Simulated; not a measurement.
Question: V (bcc (W type), space group No. 229) is relaxed with DFT-PBEsol with PAW potentials. What lattice parameters of the conventional cell result?

Answer: a = 2.958 Å.

Measured, for comparison: a (Å) 3.021 [static lattice; 0 K; as given in Daniel Mejia-Rodriguez, S. B. Trickey, Physical review. B. (2018), arXiv:1807.09216] against 2.958. The calculation is for a static lattice.

Space group Im-3m (bcc (W type)). The PBEsol relaxation kept the symmetry of its start. No spin polarisation was allowed.

Potentials: the earlier of the program's two PAW sets. The files were generated under PBE; for other functionals the program regenerates the frozen cores, and for LDA and PBEsol the local potential too.
